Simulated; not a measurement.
With the unnamed program at the PBE level (PAW), CdTe in the zinc blende structure (F-43m) relaxes to a = 6.618 Å. Te has 4 nearest neighbours from 2.87 Å (tetrahedral); Cd has 4 nearest neighbours from 2.87 Å (tetrahedral). Against the elements it lies at -0.46 eV/atom, with no fitted shifts.

It is gapped at this level: 0.58 eV (direct). The valence maximum lies at Γ and the conduction minimum at Γ. The electron mass is 0.053 mₑ (isotropic).

An equation-of-state fit gives a bulk modulus of 35.1 GPa.

Measured, for comparison: gap (eV) 1.63 [direct; static lattice; as given in Anna Miglio, Véronique Brousseau-Couture, Emile Godbout et al., npj Computational Materials (2020), arXiv:2011.12765] against 0.58 (no spin–orbit coupling); a (Å) 6.480 [room temperature; as given in M J Lucero, T M Henderson, G E Scuseria, Journal of Physics Condensed Matter (2012), arXiv:1111.4515] against 6.618; B₀ (GPa) 43.7 [room temperature; as given in arXiv:2303.01780] against 35.1. The calculation is for a static lattice.

The cell was relaxed with PBE under the symmetry of its start. The references are the lowest solids computed at this level, not always the standard phases. Spin–orbit coupling is left out wherever it is not named.

Potentials: the later of the program's two PAW sets.
